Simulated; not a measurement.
For rock-salt YN, rVV10 (plane waves, PAW) gives:

* **lattice parameter a**: 4.929 Å
* **formation enthalpy**: -1.848 eV/atom

**Question.** What does HSE06 (PAW) give for the same quantities?

**Answer.** 
- lattice constant a: 4.882 Å (drops by 1.0 %)
- formation enthalpy: -1.836 eV/atom (moves by +0.012 eV/atom)

For comparison: lattice constant a 4.877 Å (measured, temperature not stated, not corrected to a static lattice; as tabulated in Soto et al. (2007), arXiv:cond-mat/0703568); formation enthalpy -1.55 eV/atom (measured, 298 K, not corrected to a static lattice; as tabulated in Friedrich and Curtarolo (2024), arXiv:2310.18187).

Changes are worked out from the printed values.

Unless a cell is named, each level is at its own relaxed cell (rVV10 14.97, HSE06 14.54 Å³/atom).

Caveats: the formation enthalpies are taken against hcp Y and N₂ gas. Exact exchange on metals, here the Y reference, is sensitive to the k mesh and can open a false gap (HSE06). A second code gives formation enthalpies about 0.08 eV per N atom lower, which is more than the change between the two levels, so their order in formation enthalpy isn't settled. The program's density-functional and Hartree–Fock values are scalar-relativistic unless marked +SOC, with PAW data made under PBE.
